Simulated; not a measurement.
# Computed properties of CaI2

CaI2:
```
CELL_PARAMETERS angstrom
      4.48979     0.00000     0.00000
     -2.24490     3.88828     0.00000
      0.00000     0.00000     7.05712
ATOMIC_POSITIONS crystal
  Ca 0.00000 0.00000 0.00000
  I  0.33333 0.66667 0.25021
  I  0.66667 0.33333 0.74979
```

Space group P-3m1 (No. 164), CdI2 type; conventional cell a = b = 4.4898 Å, c = 7.0571 Å, α = β = 90.00°, γ = 120.00°.

Method: r²SCAN+D4 (plane waves, PAW). The cell and atoms are relaxed at this level. Other levels are named where they apply.

Cell and energy:

- Volume per atom: 41.07 Å³
- Density: 3.96 g/cm³
- Formation energy from the elements (no fitted shifts): -1.87 eV/atom

Electronic structure:

- Band gap = 4.02 eV (indirect)
- Valence-band maximum = at Γ
- Conduction-band minimum = at M (3 equivalent valleys)
- Smallest direct gap on the standard path = 4.75 eV
- Electron effective mass = 0.35, 1.2, 3.3 mₑ (principal values)
- Electron effective mass with spin–orbit coupling = 0.35, 1.2, 3.3 mₑ (principal values)
- Hole effective mass = 0.33, 2.6, 2.6 mₑ (principal values)
- Hole effective mass with spin–orbit coupling = 0.39, 1.1, 1.1 mₑ (principal values)
- HSE06 gap on the r²SCAN+D4 cell = 4.63 eV
- Gap with spin–orbit coupling = 3.73 eV

Dielectric response:

- Electronic dielectric constant ε∞ (DFPT): 3.60 (xx = yy), 3.30 (zz)
- Static dielectric constant ε0 (ions relaxed, cell fixed): 6.34 (xx = yy), 3.97 (zz)
- Born charges (a third of the trace): Ca +2.14, I -1.07 e

Phonons:

- Highest zone-centre frequency (without LO–TO term): 206 cm⁻¹
- Zone-centre stability: no imaginary mode at Γ
- Dynamical stability on the path: stable (no imaginary branch)
- Zero-point energy: 18.9 meV/atom
- Vibrational entropy at 300 K: 47.7 J/(K·mol of atoms)

Charges:

* **Bader charges**: Ca +1.52, I -0.76 e

Measured values beside these (the calculation is for a static lattice, so differences also hold thermal and zero-point effects unless the basis says static lattice):

| quantity | measured | r²SCAN+D4 | basis and source |
|---|---|---|---|
| ΔH_f (eV/atom) | -1.85 | -1.87 | room temperature; 298 K; as given in Amanda Wang, Ryan Kingsbury, Matthew McDermott et al., Scientific Reports (2021), doi:10.1038/s41598-021-94550-5 |

The workflow started from a Materials Project entry (that database holds measured and hypothetical structures alike); the Crystallography Open Database files this formula in space group No. 164, but the cells were not matched. Whether it is the stable phase at ambient conditions was not checked. Symmetry was held in the r²SCAN+D4 relaxation. The references are the lowest solids computed at this level, not always the standard phases. Spin–orbit coupling is left out wherever it is not named.

Potentials: the later of the program's two PAW sets.
